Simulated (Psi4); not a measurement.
**SO (sulfur oxide) at U-wB97X-D/aug-cc-pVQZ (density fitting, sweep point 3)**

What is the vertical ionisation energy of SO (sulfur oxide) at U-wB97X-D/aug-cc-pVQZ (density fitting, sweep point 3)? The job is set up through a Python script.

The calculation is run with Psi4 1.11.

**Experimental background.**

Sulphur monoxide is a diatomic radical with a X ³Σ⁻ ground state. The ground-state values below come from millimetre-wave to terahertz rotational spectroscopy of the gas at room temperature, the radical being made in a DC discharge [1]. Their uncertainties are one standard deviation.

The rotational constant B of the ground vibrational level is 21523.55568 ± 0.00026 MHz for ³²S¹⁶O, 21102.73094 ± 0.00043 MHz for ³⁴S¹⁶O, 20677.80826 ± 0.00076 MHz for ³²S¹⁷O and 19929.27860 ± 0.00042 MHz for ³²S¹⁸O [1]. Zero-point vibration places B for the main species roughly 0.4% below the equilibrium constant, a difference far larger than the experimental error.

The electron spin-spin constant λ, equal to half the zero-field splitting parameter D, is 158254.386 ± 0.008 MHz (about 5.3 cm⁻¹) in ³²S¹⁶O and 158236.11 ± 0.04 MHz in ³²S¹⁸O [1]. For ¹⁷O in ³²S¹⁷O, the hyperfine structure gives a Fermi contact constant b_F of −39.784 ± 0.017 MHz, a dipolar constant c of 95.359 ± 0.030 MHz and a quadrupole coupling eQq of −3.737 ± 0.078 MHz [1].

Excited states of ³²S¹⁶O were measured by Fourier-transform ultraviolet absorption in a microwave discharge seeded with SO₂ [2]. The term energies of single vibrational levels, counted from the minimum of the ground-state potential, are 39491.262 ± 0.027 cm⁻¹ for A ³Π (v=2), 44954.26 ± 0.16 cm⁻¹ for B ³Σ⁻ (v=5) and 45420.583 ± 0.079 cm⁻¹ for C ³Π (v=1) [2]. They are therefore neither equilibrium term energies nor transition energies from the lowest level. The rotational constants of the same levels are 0.56824 ± 0.00010, 0.4738 ± 0.0005 and 0.56302 ± 0.00024 cm⁻¹ respectively [2].

The spin-orbit constant is 155.416 ± 0.016 cm⁻¹ in A (v=2) and −181.858 ± 0.092 cm⁻¹ in C (v=1), while λ is 3.051 ± 0.012 cm⁻¹ in B (v=8) [2]. The constants given for the B and C levels are deperturbed: the effect of interactions between levels has been removed through a model [2].

Morse potentials give equilibrium bond lengths of 1.77526 ± 0.00005 Å for the B state, valid up to v=14, and 1.65708 ± 0.00006 Å for the C state, valid up to v=4 [2]. Both lengths depend on the assumed form of the curve.

A further absorption band has been tentatively assigned to a ¹Π upper state. Under that assumption the state has an equilibrium term energy of 55397 ± 5 cm⁻¹, a harmonic wavenumber of 1321 ± 5 cm⁻¹ and an equilibrium rotational constant of 0.766 ± 0.010 cm⁻¹ [2]. These three constants stand or fall with the assignment.

Sources

[1] "Rare isotopic species of sulphur monoxide: the rotational spectrum in the THz region" (2015, arXiv:1509.06566)
[2] "Ultraviolet photoabsorption in the $B\,{}^3{\Sigma}^- - X\,{}^3{\Sigma}^-$ and $C\,{}^3{\Pi} - X\,{}^3{\Sigma}^-$ band systems of SO sulphur isotopologues" (2023, arXiv:2301.05230)

The runs below aren't set against these values.

## Step 1: Starting point

SO: 2 atoms, total charge 0, spin state triplet. SMILES: `O=S`. The bond length is the measured one.

Bond lengths: O1–S2 1.481 Å.

## Step 2: A single-point energy at U-wB97X-D/aug-cc-pVQZ (density fitting, sweep point 3)

File os.py:

```python
import psi4

psi4.set_memory('1600 MB')
psi4.set_num_threads(1)
psi4.core.set_output_file('run.log', False)

m = psi4.geometry("""
0 3
O      0.00000000     0.00000000     0.00000000
S      0.00000000     0.00000000     2.79884880
units au
symmetry c1
""")

options = {'basis': 'aug-cc-pVQZ', 'reference': 'uks', 'puream': True, 'scf_type': 'df', 'dft_radial_points': 99, 'dft_spherical_points': 590, 'maxiter': 150}
psi4.set_options(options)

energy_value, wavefunction = psi4.energy("wb97x-d", return_wfn=True)
print('E =', round(energy_value, 9))
```

On the command line:

```sh
$ python os.py
```

run.log:

```text
[...]
  Running in c1 symmetry.
[...]
  Nuclear repulsion =   45.733088546976887
[...]
  Multiplicity = 3
[...]
  Nalpha       = 13
  Nbeta        = 11
[...]
    Number of basis functions: 164
[...]
   @DF-UKS iter   1:  -473.29212360046887   -3.17074e-01   3.20110e-03 DIIS/ADIIS
[...]
   @DF-UKS iter   9:  -473.39150688084351   -4.23105e-08   1.30984e-07 DIIS
[...]
   @S^2 Observed:                2.010925845E+00
[...]
    Orbital Energies [Eh]
    ---------------------
    Alpha Occupied:
       1A    -89.154022     2A    -19.325392     3A     -8.155381
       4A     -6.104331     5A     -6.104331     6A     -6.102114
       7A     -1.199190     8A     -0.786073     9A     -0.552862
      10A     -0.552862    11A     -0.547959    12A     -0.348455
      13A     -0.348455
    Alpha Virtual:
      14A      0.047219    15A      0.059111    16A      0.073806
      17A      0.073806    18A      0.111087    19A      0.157534
      20A      0.164302    21A      0.164302    22A      0.182841
      23A      0.182841    24A      0.259086    25A      0.259086
[...]
  @DF-UKS Final Energy:  -473.39150688084351
   => Energetics <=
    Nuclear Repulsion Energy =             45.7330885469768873
    One-Electron Energy =                -743.7226768271088986
    Two-Electron Energy =                 249.3731449545347232
    DFT Exchange-Correlation Energy =     -24.7750613016385763
    Empirical Dispersion Energy =          -0.0000022536076523
    VV10 Nonlocal Energy =                  0.0000000000000000
    Total Energy =                       -473.3915068808435080
[...]
 Multipole Moments:
 ------------------------------------------------------------------------------------
     Multipole            Electronic (a.u.)      Nuclear  (a.u.)        Total (a.u.)
 ------------------------------------------------------------------------------------
 L = 1.  Multiply by 2.5417464519 to convert [e a0] to [Debye]
 Dipole X            :          0.0000000            0.0000000            0.0000000
 Dipole Y            :          0.0000000            0.0000000            0.0000000
 Dipole Z            :          0.5923780            0.0082894            0.6006674
 Magnitude           :                                                    0.6006674
[...]
```

On the terminal:

```text
E = -473.391506881
```

Run time: 13 s. Hardware: 1 thread of Intel Xeon Platinum 8488C (Sapphire Rapids), shared host; peak memory 1 GiB.

## Step 3: The doublet cation, same level

File run.py:

```python
import psi4

psi4.set_memory(1600000000)
psi4.set_num_threads(1)
psi4.set_output_file('psi4.out', False)

molecule = psi4.geometry("""
1 2
O      0.00000000     0.00000000     0.00000000
S      0.00000000     0.00000000     2.79884880
units bohr
symmetry c1
""")

psi4.set_options({
    'reference': 'uks',
    'puream': True,
    'scf_type': 'df',
    'dft_radial_points': 99,
    'dft_spherical_points': 590,
    'maxiter': 150,
})

e_tot = psi4.energy("wb97x-d/aug-cc-pVQZ", molecule=molecule)
print(f'wb97x-d/aug-cc-pVQZ energy: {e_tot:.10f} Eh')
```

On the command line:

```sh
$ python run.py
```

psi4.out:

```text
[...]
  Running in c1 symmetry.
[...]
  Nuclear repulsion =   45.733088546976887
[...]
  Multiplicity = 2
[...]
  Nalpha       = 12
  Nbeta        = 11
[...]
    Number of basis functions: 164
[...]
   @DF-UKS iter   1:  -472.89767652066831    7.73733e-02   2.86336e-03 DIIS/ADIIS
[...]
   @DF-UKS iter  10:  -473.00004804511087   -5.12201e-07   4.68679e-07 DIIS
[...]
   @S^2 Observed:                7.547607440E-01
[...]
    Orbital Energies [Eh]
    ---------------------
    Alpha Occupied:
       1A    -89.556224     2A    -19.703763     3A     -8.549286
       4A     -6.500107     5A     -6.496493     6A     -6.494539
       7A     -1.540143     8A     -1.116676     9A     -0.885014
      10A     -0.879874    11A     -0.857251    12A     -0.680168
    Alpha Virtual:
      13A     -0.435609    14A     -0.229170    15A     -0.115866
      16A     -0.079003    17A     -0.078519    18A     -0.060114
      19A     -0.047423    20A     -0.046400    21A     -0.006045
      22A     -0.001896    23A     -0.001351    24A      0.048023
      25A      0.050658    26A      0.079955    27A      0.104913
[...]
  @DF-UKS Final Energy:  -473.00004804511087
   => Energetics <=
    Nuclear Repulsion Energy =             45.7330885469768873
    One-Electron Energy =                -734.9285984731844792
    Two-Electron Energy =                 240.7451502819673692
    DFT Exchange-Correlation Energy =     -24.5496861472629746
    Empirical Dispersion Energy =          -0.0000022536076523
    VV10 Nonlocal Energy =                  0.0000000000000000
    Total Energy =                       -473.0000480451108729
[...]
 Multipole Moments:
 ------------------------------------------------------------------------------------
     Multipole            Electronic (a.u.)      Nuclear  (a.u.)        Total (a.u.)
 ------------------------------------------------------------------------------------
 L = 1.  Multiply by 2.5417464519 to convert [e a0] to [Debye]
 Dipole X            :          0.0000000            0.0000000            0.0000000
 Dipole Y            :         -0.0000000            0.0000000           -0.0000000
 Dipole Z            :          0.9133944            0.0082894            0.9216837
 Magnitude           :                                                    0.9216837
[...]
```

The script printed:

```text
wb97x-d/aug-cc-pVQZ energy: -473.0000480451 Eh
```

Run time: 14 s. Hardware: 1 thread of Intel Xeon Platinum 8488C (Sapphire Rapids), shared host; peak memory 1 GiB.

## Step 4: Outcome

At U-wB97X-D/aug-cc-pVQZ (density fitting, sweep point 3):

```
                                          quantity          value
                          triplet SO: total energy  -473.39151 Eh
                         triplet SO: dipole moment         1.53 D
    triplet SO: HOMO energy (highest over α and β)       -9.48 eV
     triplet SO: LUMO energy (lowest over α and β)       -1.56 eV
                     triplet SO: dispersion energy   -0.01 kJ/mol
                                  triplet SO: ⟨S²⟩          2.011
                      doublet cation: total energy  -473.00005 Eh
doublet cation: HOMO energy (highest over α and β)      -18.51 eV
 doublet cation: LUMO energy (lowest over α and β)      -11.85 eV
                 doublet cation: dispersion energy   -0.01 kJ/mol
                              doublet cation: ⟨S²⟩          0.755
vertical ionisation energy (to the doublet cation)      10.652 eV
```

What this shows: The vertical ionisation energy comes to 10.65 eV (246 kcal/mol).
